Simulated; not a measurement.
According to DFT-PBEsol with PAW potentials, MgCO₃ in the trigonal phase (R-3c; Mg on 6b, C on 6a, O on 18e) relaxes to a = 4.649 Å, c = 14.930 Å. Mg has 6 nearest neighbours from 2.10 Å (octahedral); C has 3 nearest neighbours from 1.29 Å (trigonal planar). Its formation energy from the elements is -2.08 eV/atom, with no fitted shifts.

The Kohn–Sham gap is 5.02 eV (indirect). The screened hybrid HSE06 puts the gap at 7.14 eV. Electrons at the band edge weigh 1.1, 1.1, 1.3 mₑ (principal values).

The bulk modulus is 107 GPa. The relaxed-ion elastic constants in GPa are C11 = 252, C12 = 74.8, C13 = 59.0, C14 = 19.7, C33 = 147, C44 = 54.5. The elastic constants imply a Debye temperature near 735 K. Perturbation theory gives ε∞ = 3.03 (xx = yy), 2.40 (zz). Born charges are Mg +2.23, C +2.20, O -1.48 e. Bader charges are Mg +1.75, C +2.24, O -1.33 e.

Measured, for comparison: ΔH_f (eV/atom) -2.30 [room temperature; 298 K; as given in Tim J B Holland, Eleanor C R Green, Roger Powell, Journal of Petrology (2018), doi:10.1093/petrology/egy048] against -2.08. The calculation is for a static lattice.

The first step of the workflow began from a Materials Project structure, measured or hypothetical; the Crystallography Open Database files this formula in space group No. 167, but the cells were not matched. Its standing as an ambient phase is unchecked. The cell was relaxed with PBEsol under the symmetry of its start; whether a distortion lowers the energy is not shown. The references are the lowest solids computed at this level, not always the standard phases (solids in place of the gases).

Potentials: the later of the program's two PAW sets.
